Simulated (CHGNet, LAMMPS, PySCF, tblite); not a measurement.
## Ladder of methods for the cohesive energy of rock-salt LiCl

Reference value: 3.59 eV/atom (measured, static lattice: zero-point vibration energy added; as tabulated in Mejia-Rodriguez and Trickey (2018), arXiv:1807.09216).

```tsv
level (code)	value (eV/atom)	cell (Å³/atom)
EIM (LAMMPS)	3.58	16.91
GFN1-xTB (tblite)	4.43	14.73
CHGNet-r²SCAN	3.61	16.46
PBE0 (PySCF)	___	16.68
Hartree–Fock (PySCF)	2.77 ± 0.05	18.03
MP2 (PySCF)	___	15.75
CCSD(T) (PySCF)	3.66 ± 0.1	16.20
```

**Question.** Complete the blanks.

**Answer.** 
- PBE0 (PySCF), value (eV/atom): 3.37 ± 0.04
- MP2 (PySCF), value (eV/atom): 3.76 ± 0.1

Errors against the reference: EIM -0.01 eV/atom, GFN1-xTB +0.84 eV/atom, CHGNet-r²SCAN +0.02 eV/atom, PBE0 -0.22 eV/atom, Hartree–Fock -0.82 eV/atom, MP2 +0.17 eV/atom, CCSD(T) +0.07 eV/atom.

Leaving aside EIM (such potentials are often fitted to it), GFN1-xTB (doubt noted below), CHGNet-r²SCAN (doubt noted below): Closest of the ranked levels by central value: CCSD(T) (+0.07 eV/atom), though its bar overlaps that of MP2, so the order of these two is not settled. Farthest off among them: Hartree–Fock (-0.82 eV/atom). Within 0.5 eV/atom: PBE0, MP2, CCSD(T).

A ± on a computed value is a rough bar: the spread of its extrapolation, a floor set from checks against published values, or a statistical error. GFN1-xTB: the free atoms are run in the same model without spin. GFN1-xTB: the method was fitted mainly to molecules. GFN1-xTB: the run uses a supercell at the zone centre in place of a k mesh. CHGNet-r²SCAN: free atoms can lie outside what these potentials were trained on. Each level is taken at its own relaxed cell.

Empirical potentials (EIM) are fitted to chosen data: where that held the value shown, agreement is built in, and what lay outside the fit can be far off. Machine-learned potentials (CHGNet-r²SCAN) are trained on DFT data: a solid inside that data is no test of them.

Differences are worked out from the printed values.
